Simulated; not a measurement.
## Direct gap at Γ of rock-salt ScN: levels of theory against measurement

Reference value: 3.75 eV (measured, temperature not stated, no zero-point or thermal correction; as tabulated in Mu et al. (2021), arXiv:2105.07323).

```
level (code)                   value (eV)  difference (eV)
-----------------------------  ----------  ---------------
BLYP                        2.40            -1.35
RPBE                        2.48            -1.27
r²SCAN                      2.81            -0.94
B3LYP (VWN-RPA form)        4.00            +0.25
HSE06                       3.74            -0.01
PBE0                        4.44            +0.69
r²SCAN0                     4.73            +0.98
r²SCANh                     3.56            -0.19
Hartree–Fock               11.72            +7.97
```

HSE06 (-0.01 eV), r²SCANh (-0.19 eV) and B3LYP (VWN-RPA form) (+0.25 eV) lie nearest to the reference. Doubts on the reference, temperature and zero-point motion leave their order open. Hartree–Fock (+7.97 eV) misses by most. The gap at Γ is not the smallest direct gap of ScN, which lies at X.

Density-functional gaps are differences of (generalised) Kohn–Sham levels of a static lattice; semilocal ones lie below quasiparticle gaps as a rule. Measured gaps hold zero-point and thermal shifts unless a correction is named.  Values are at the measured cell. Cutoffs and k meshes differ between the levels. The program's density-functional and Hartree–Fock values are scalar-relativistic unless marked +SOC, with PAW data made under PBE.

Differences are worked out from the printed values.

The program is an electronic-structure code.
